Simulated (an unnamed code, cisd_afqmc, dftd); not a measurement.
Species: C2H5, charge 0, doublet. C2H5 (SMILES [CH2]C, doublet).
B3LYP-D3(BJ)/def2-TZVP minimum from the unnamed code:
```
C
H 1 1.0926
H 1 1.0926 2 108.27
H 1 1.1011 2 106.35 3 113.94
C 1 1.4831 2 111.85 4 122.36
H 5 1.0812 1 120.96 2 154.81
H 5 1.0812 6 117.62 1 -172.29
```
Charge 0, spin multiplicity 2.

Property: enthalpy of formation at 298 K (by atomisation, with harmonic B3LYP-D3(BJ) thermal terms and the atoms' measured values of the G2/97 table; no spin-orbit terms), in kcal/mol. Open shells are spin-unrestricted; no spin-orbit coupling. Cores are frozen in correlated methods. Rows without X2C or -DK are non-relativistic. AFQMC/CISD: phaseless, guided by CISD from CCSD amplitudes; bars are statistical, one sigma. Outlying blocks are dropped, and bars are widened where a walk drifts. Over all cases where full CI ran beside it in this data, AFQMC minus full CI had a median of +0.1 mEh and passed +0.4 mEh in a tenth of the cases. CBS(X,Y): correlation extrapolated as X^-3, Hartree-Fock from the larger set (Q,5: extrapolated as (X+1)exp(-9√X)). A bracket is a step between two methods taken in the basis named. Functionals run without relativity, which enters their misses. Double hybrids freeze cores in their MP2 part. 'core' is core correlation in cc-pwCVTZ, 'X2C' scalar relativity in cc-pVTZ-DK, both at CCSD(T). Where a partner has so few electrons that a lower coupled-cluster level is exact, that level stands in.

Measured: 28.9 kcal/mol, 120.9 kJ/mol (G2/97 table in ASE (Curtiss et al.)); atomic spin-orbit terms, which the calculations lack, would raise the computed values.

| level | program | enthalpy of formation at 298 K (kcal/mol) | error against that value |
|---|---|---|---|
| CAM-B3LYP-D3(BJ)/def2-TZVPD | unnamed code + dftd3 | 24.6 | -4.3 |
| CAM-B3LYP/def2-TZVPD | unnamed code | 25.7 | -3.2 |
| B2PLYP/def2-TZVPD | unnamed code | 35.2 | 6.3 |
| CCSD/cc-pVQZ | unnamed code | 40.2 | 11.3 |
| CCSDT(Q)/cc-pVTZ | unnamed code | 41.7 | 12.8 |
| CCSD(T)/CBS(cc-pVQZ,cc-pV5Z) + [AFQMC/CISD - CCSD(T)]/cc-pVDZ + core + X2C | unnamed code + cisd_afqmc | 28.7 ± 0.2 | -0.2 |
| CCSD(T)/CBS(cc-pVQZ,cc-pV5Z) + [AFQMC/CISD - CCSD(T)]/cc-pVTZ + core + X2C | unnamed code + cisd_afqmc | 28.9 ± 0.2 | 0.0 |
| CCSD(T)/CBS(cc-pVQZ,cc-pV5Z) + [CCSDT(Q) - CCSD(T)]/cc-pVTZ + core + X2C | unnamed code | 29.0 | 0.1 |
